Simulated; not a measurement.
# AlH₄ (doublet): from Hartree-Fock to the top rungs at distance H2–H3 = 1.391 Å, 6-31G, part 2 of 2

Gaussian basis; 6-31G, core rule «outside noble gas», up to 5 orbitals frozen. The steps go on from the part before.

## (13) CASSCF and NEVPT2, 3 electrons in 3 orbitals

Contents of in.yaml:

```yaml
crystal:
  periodic: [false, false, false]
  atoms:
    - {symbol: Al, position_ang: [-0.039585, 0.000430, -0.131990]}
    - {symbol: H, position_ang: [0.469004, 0.002085, 1.986550]}
    - {symbol: H, position_ang: [-0.920837, -0.017349, 1.933222]}
    - {symbol: H, position_ang: [0.753583, 1.383593, -0.188019]}
    - {symbol: H, position_ang: [0.757894, -1.379846, -0.198512]}
basis:
  gaussian: {orbitals: 6-31G}
magnetization: {spin_polarized: false, initial_magnetization: 1}
correlation: {method: sc_nevpt2, electrons: outside_noble_gas, active_space: {window: {electrons: 3, orbitals: 3}}}
```

Launch:

```bash
$ dft run in.yaml --threads 1 --pin off --events-out ev --progress --plain --max-ram 2393MiB
```

The program printed, cut to the lines that bear on the results:

```text
Functional definition: HF
  name "HF"
  cite "Fock, Z. Phys. 61, 126 (1930) doi:10.1007/BF01340294"
  parent pbe
[...]
266 factors; integrals over basis functions are off by at most 6.2e-4 eV
[...]
mean field -6640.03731665 eV, -244.0168706080 hartree, gradient 2.6e-6 eV, S^2 0.750000; 1 other end points of the search recorded, 0 dependent functions left out
reference -6640.03731665 eV, -244.0168706080 hartree; 9, 8 occupied and 12, 13 virtual orbitals, 266 factors
state -6641.07171092 eV, -244.0548838963 hartree
state -6641.07171092 eV, -244.0548838963 hartree; corrected -6642.04932569 eV, -244.0908105765 hartree
state -6640.46957662 eV, -244.0327558689 hartree
state -6640.46957662 eV, -244.0327558689 hartree; corrected -6641.72280438 eV, -244.0788111396 hartree
state -6641.07171092 eV, -244.0548838963 hartree; corrected -6642.04932569 eV, -244.0908105765 hartree
Total energy: -6642.04932569 eV, -244.0908105765 hartree
```

It took 0.27 s on 1 thread of Arm Neoverse V1, shared host.

From the report: 9 determinants; active occupations 1.88, 1.01, 0.11.

## (14) CASSCF and MRCISD+Q, 7 electrons in 8 orbitals

in.yaml: that of step 13 with these lines changed.

```diff
@@ -11,2 +11,2 @@
 magnetization: {spin_polarized: false, initial_magnetization: 1}
-correlation: {method: sc_nevpt2, electrons: outside_noble_gas, active_space: {window: {electrons: 3, orbitals: 3}}}
+correlation: {method: fic_mrcisd_q, electrons: outside_noble_gas, active_space: {window: {electrons: 7, orbitals: 8}, shells: [{species: Al, l: s, shell: 3}, {species: Al, l: p, shell: 3}, {species: H, l: s, shell: 1}]}}
```

The command is unchanged.

The program printed, cut to the lines that bear on the results:

```text
Functional definition: HF
  name "HF"
  cite "Fock, Z. Phys. 61, 126 (1930) doi:10.1007/BF01340294"
  parent pbe
[...]
467 factors; integrals over basis functions are off by at most 5.2e-8 eV
[...]
mean field -6640.03743166 eV, -244.0168748344 hartree, gradient 2.2e-6 eV, S^2 0.750000; 1 other end points of the search recorded, 0 dependent functions left out
reference -6640.03743166 eV, -244.0168748344 hartree; 9, 8 occupied and 12, 13 virtual orbitals, 467 factors
state -6642.19708747 eV, -244.0962407217 hartree
contracted CI cycle   1: correlation 0.00000000 eV, 0.0000000000 hartree, residual 3.93e0 eV
contracted CI cycle   2: correlation -0.35946377 eV, -0.0132100500 hartree, residual 1.07e0 eV
contracted CI cycle   3: correlation -0.38314840 eV, -0.0140804440 hartree, residual 2.65e-1 eV
contracted CI cycle   4: correlation -0.38444131 eV, -0.0141279574 hartree, residual 7.08e-2 eV
contracted CI cycle   5: correlation -0.38453903 eV, -0.0141315486 hartree, residual 1.68e-2 eV
contracted CI cycle   6: correlation -0.38454507 eV, -0.0141317708 hartree, residual 4.44e-3 eV
contracted CI cycle   7: correlation -0.38454549 eV, -0.0141317860 hartree, residual 1.18e-3 eV
state -6642.19708747 eV, -244.0962407217 hartree; corrected -6642.58606892 eV, -244.1105355264 hartree
Total energy: -6642.58606892 eV, -244.1105355264 hartree
Checks for a lower state left out: starts, orbital_swaps
```

Run time: 2.6 s. Hardware: 1 thread of Arm Neoverse V1, shared host; peak memory 0.26 GiB.

From the report: 3,920 determinants; active occupations 1.97, 1.96, 1.88, 1.00, 0.11, 0.03, 0.02, 0.02.

## (15) CASSCF and NEVPT2, 7 electrons in 8 orbitals

in.yaml: that of step 14 with these lines changed.

```diff
@@ -11,2 +11,2 @@
 magnetization: {spin_polarized: false, initial_magnetization: 1}
-correlation: {method: fic_mrcisd_q, electrons: outside_noble_gas, active_space: {window: {electrons: 7, orbitals: 8}, shells: [{species: Al, l: s, shell: 3}, {species: Al, l: p, shell: 3}, {species: H, l: s, shell: 1}]}}
+correlation: {method: sc_nevpt2, electrons: outside_noble_gas, active_space: {window: {electrons: 7, orbitals: 8}, shells: [{species: Al, l: s, shell: 3}, {species: Al, l: p, shell: 3}, {species: H, l: s, shell: 1}]}}
```

Launched as before.

The program printed:

```text
Functional definition: HF
  name "HF"
  cite "Fock, Z. Phys. 61, 126 (1930) doi:10.1007/BF01340294"
  parent pbe
  exchange = exact_x
  correlation = 0
467 factors; integrals over basis functions are off by at most 5.2e-8 eV
mean field evaluation 1: about -6639.6111 eV, gradient 6.7e0 eV
mean field evaluation 2: about -6639.6145 eV, gradient 6.7e0 eV
mean field evaluation 4: about -6640.0294 eV, gradient 3.7e-1 eV
mean field evaluation 8: about -6640.0374 eV, gradient 1.8e-2 eV
mean field evaluation 16: about -6640.0208 eV, gradient 7.2e-1 eV
mean field -6640.03743166 eV, -244.0168748344 hartree, gradient 2.2e-6 eV, S^2 0.750000; 1 other end points of the search recorded, 0 dependent functions left out
reference -6640.03743166 eV, -244.0168748344 hartree; 9, 8 occupied and 12, 13 virtual orbitals, 467 factors
state -6642.19708747 eV, -244.0962407217 hartree
state -6642.19708747 eV, -244.0962407217 hartree; corrected -6642.46999604 eV, -244.1062699267 hartree
Total energy: -6642.46999604 eV, -244.1062699267 hartree
Checks for a lower state left out: starts, orbital_swaps
```

Run time: 1.8 s. Hardware: 1 thread of Arm Neoverse V1, shared host.

From the report: 3,920 determinants; active occupations 1.97, 1.96, 1.88, 1.00, 0.11, 0.03, 0.02, 0.02.

## (16) Full CI

in.yaml: that of step 15 with these lines changed.

```diff
@@ -11,2 +11,2 @@
 magnetization: {spin_polarized: false, initial_magnetization: 1}
-correlation: {method: sc_nevpt2, electrons: outside_noble_gas, active_space: {window: {electrons: 7, orbitals: 8}, shells: [{species: Al, l: s, shell: 3}, {species: Al, l: p, shell: 3}, {species: H, l: s, shell: 1}]}}
+correlation: {method: fci, electrons: outside_noble_gas}
```

Same command.

The program printed:

```text
Functional definition: HF
  name "HF"
  cite "Fock, Z. Phys. 61, 126 (1930) doi:10.1007/BF01340294"
  parent pbe
  exchange = exact_x
  correlation = 0
467 factors; integrals over basis functions are off by at most 5.2e-8 eV
mean field evaluation 1: about -6639.6111 eV, gradient 6.7e0 eV
mean field evaluation 2: about -6639.6145 eV, gradient 6.7e0 eV
mean field evaluation 4: about -6640.0294 eV, gradient 3.7e-1 eV
mean field evaluation 8: about -6640.0374 eV, gradient 1.8e-2 eV
mean field evaluation 16: about -6640.0208 eV, gradient 7.2e-1 eV
mean field -6640.03743166 eV, -244.0168748344 hartree, gradient 2.2e-6 eV, S^2 0.750000; 1 other end points of the search recorded, 0 dependent functions left out
5 core orbitals not correlated: weight in the atoms' cores, before any rotation towards them, 1.000 or more for the frozen orbitals, at most 0.000 for the correlated occupied ones
reference -6640.03743166 eV, -244.0168748344 hartree; 4, 3 occupied and 12, 13 virtual orbitals, 467 factors
state -6642.59460264 eV, -244.1108491348 hartree
Total energy: -6642.59460264 eV, -244.1108491348 hartree
```

It took 5.5 s on 1 thread of Arm Neoverse V1, shared host.

From the report: 1,019,200 determinants, symmetry A.

## (17) How many determinants matter

Natural occupations of the FCI state about the gap (report; correlated orbitals 1 to 10): 1.964, 1.956, 1.884, 0.993, 0.109, 0.030, 0.023, 0.023, 0.005, 0.004. The count of effectively unpaired electrons, Σ n²(2 − n)², is 1.11; a single determinant of this spin has 1.

## (18) Misses and costs

The yardstick is full CI for this spin, exact in this basis with these frozen cores. Rows without a time come out of other runs: HF, MP2 and CCSD of CCSD(T), CCSDT of CCSDT(Q), CASSCF and MRCISD of the multireference runs. The times of RCCSD(T), UCCSD(T) include forces.

Differences are taken before rounding.

```csv
method,energy from the lowest RHF (kcal/mol),from FCI (kcal/mol),time
RHF,0.00,+58.97,
UHF,-5.37,+53.61,
RMP2,-37.35,+21.62,
UMP2,-34.87,+24.10,
CISD,-54.92,+4.05,0.24 s
RCCSD,-57.63,+1.34,
UCCSD,-57.34,+1.63,
RCCSD(T),-58.50,+0.47,0.63 s
UCCSD(T),-58.29,+0.68,0.63 s
BCCD(T),-58.48,+0.49,0.45 s
RCCSDT,-58.94,+0.03,
UCCSDT,-58.92,+0.05,
CISDTQ,-58.88,+0.09,1.3 s
RCCSDT(Q),-58.96,+0.01,1.3 s
UCCSDT(Q),-58.96,+0.02,1.3 s
RCCSDTQ,-58.97,0.00,12 s
UCCSDTQ,-58.97,0.00,13 s
CASSCF pair,-23.85,+35.12,
NEVPT2 pair,-46.40,+12.57,0.27 s
CASSCF valence,-49.81,+9.17,
NEVPT2 valence,-56.10,+2.87,1.8 s
MRCISD valence,-58.67,+0.30,
MRCISD+Q valence,-58.78,+0.20,2.6 s
FCI,-58.97,0,5.5 s
```

Among the levels timed on like hardware and quicker than the yardstick, those that no quicker one beats, quickest first: CISD (0.24 s, +4.05 kcal/mol); BCCD(T) (0.45 s, +0.49 kcal/mol); RCCSD(T) (0.63 s, +0.47 kcal/mol); RCCSDT(Q) (1.3 s, +0.01 kcal/mol).

Not comparable, so not listed: CASSCF and MRCISD+Q, 3 electrons in 3 orbitals (they don't share determinant, frozen orbitals or solution with the rows shown, or repeat one).

## (19) Results

This closing draws on all 2 parts.

```
                         quantity                                                                                                                          value
         FCI below the RHF energy                                                                                                                     -2.5573 eV
                    RMP2 from FCI                                                                                                                +21.62 kcal/mol
                    UMP2 from FCI                                                                                                                +24.10 kcal/mol
                   RCCSD from FCI                                                                                                                 +1.34 kcal/mol
                RCCSD(T) from FCI                                                                                                                 +0.47 kcal/mol
                UCCSD(T) from FCI                                                                                                                 +0.68 kcal/mol
               RCCSDT(Q) from FCI                                                                                                                 +0.01 kcal/mol
               UCCSDT(Q) from FCI                                                                                                                 +0.02 kcal/mol
             NEVPT2 pair from FCI                                                                                                                +12.57 kcal/mol
          NEVPT2 valence from FCI                                                                                                                 +2.87 kcal/mol
        MRCISD+Q valence from FCI                                                                                                                 +0.20 kcal/mol
levels within 1 kcal/mol (43 meV)  RCCSD(T), UCCSD(T), BCCD(T), RCCSDT, UCCSDT, CISDTQ, RCCSDT(Q), UCCSDT(Q), RCCSDTQ, UCCSDTQ, MRCISD valence, MRCISD+Q valence
                    T1 diagnostic                                                                                                                          0.021
   effectively unpaired electrons                                                                                                                           1.11
```

In words: RCCSD(T) misses by +0.47 kcal/mol, 0.8 % of the correlation energy. One determinant dominates. Of the multireference levels listed MRCISD+Q valence comes nearest in total energy (+0.20 kcal/mol), which doesn't show that its space is the better one. These misses are within one basis, not against nature; the frozen cores of restricted and unrestricted runs differ, which can shift their rows.

For cost: RCCSDT(Q) gets within 0.01 kcal/mol in 1.3 s, where FCI took 5.5 s; the quickest level in the cost chart, CISD, takes 0.24 s and misses by 4.05 kcal/mol.
